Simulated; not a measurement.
# CH5N: geometry and frequencies at several levels

Wanted for CH5N: geometry and frequencies at several levels.

Computed with an electronic-structure code (the levels named in each step, unless a step's input says otherwise).

## (1) The structure to begin with

Bond lengths: C1–N2 1.453 Å, C1–H3 1.090 Å, C1–H4 1.089 Å, C1–H5 1.100 Å, N2–H6 1.015 Å, N2–H7 1.015 Å. Angles: C1–N2–H6 110.2°, C1–N2–H7 110.2°, H6–N2–H7 107.6°, N2–C1–H3 108.6°, N2–C1–H4 108.6°, N2–C1–H5 114.4°, H3–C1–H4 108.4°, H3–C1–H5 108.4°, H4–C1–H5 108.3°.

Coordinates:

```xyz
7

C    -0.7199    0.1015    0.1116
N     0.6936   -0.0879   -0.1651
H    -1.2881   -0.6177   -0.4780
H    -1.0033    1.1052   -0.2029
H    -0.9967   -0.0210    1.1689
H     0.9829   -1.0206    0.1121
H     1.2467    0.5755    0.3669
```

## (2) A rough first relaxation, PBE-D4/def2-SVP

input.yaml

```yaml
crystal:
  periodic: [false, false, false]
  atoms:
    - { symbol: C, position_ang: [-0.7199, 0.10152, 0.11157] }
    - { symbol: "N", position_ang: [0.69359, -0.08792, -0.16515] }
    - { symbol: H, position_ang: [-1.28809, -0.61769, -0.47798] }
    - { symbol: H, position_ang: [-1.00331, 1.10515, -0.20295] }
    - { symbol: H, position_ang: [-0.99673, -0.02098, 1.16894] }
    - { symbol: H, position_ang: [0.9829, -1.02056, 0.11214] }
    - { symbol: H, position_ang: [1.24673, 0.57553, 0.36694] }
basis:
  gaussian: { orbitals: def2-SVP }
hamiltonian:
  xc: pbe
  dispersion: d4
relax:
  f_tol: 0.03
  max_steps: 200
```

Command:

```bash
> dft run input.yaml --threads 2 --pin off --max-ram 5120MiB --backend cpu --events-out ev --progress --plain --runs-dir out
```

The runs that follow: Relaxation, HF/STO-3G; Frequencies, HF/STO-3G; Relaxation, HF/6-31G*; Frequencies, HF/6-31G*; Relaxation, LDA/def2-SVP; Frequencies, LDA/def2-SVP; Relaxation, PBE-D4/def2-SVP; Frequencies, PBE-D4/def2-SVP; Relaxation, PBE0-D4/def2-TZVPP; Relaxation, MP2/def2-TZVPP; Frequencies, MP2/def2-TZVPP.

**Question.** What will these runs give? Wanted: C1–N2 at MP2/def2-TZVPP; frequencies at MP2/def2-TZVPP.

The runs gave:

```
                     quantity             value
      C1–N2 at MP2/def2-TZVPP           1.462 Å
frequencies at MP2/def2-TZVPP  307 to 3640 cm⁻¹
```

**Reading.** The C–N distance spreads over 0.049 Å, from LDA/def2-SVP (shortest) to HF/STO-3G. Against the measured dipole moment of CH5N, 1.31 D (NIST CCCBDB Release 22 (SRD 101), experimental dipoles), the calculated 1.38 D is off by +5.2 %. That is MP2/def2-TZVPP. No mode is imaginary, so the geometry is a minimum.

**Sources of the measured values.**

From NIST CCCBDB Release 22 (SRD 101), experimental dipoles, for the gas of CH5N: dipole moment 1.31 D.

Time and hardware: 12 timed runs behind this (inputs of 7 atoms) took 8.5 s to 4.9 min of wall time each (median 28 s), on 2 threads of Intel Xeon at 2.5 GHz (Skylake/Cascade Lake). Among them: PBE-D4/def2-SVP relaxation, 13 s; LDA/def2-SVP relaxation, 18 s; LDA/def2-SVP vibrational analysis, 43 s; PBE0-D4/def2-TZVPP relaxation, 59 s; MP2/def2-TZVPP relaxation, 77 s; MP2/def2-TZVPP vibrational analysis, 4.9 min. Each time covers all that its run computed. The hosts were shared, so the times are rough. The program was a development build.
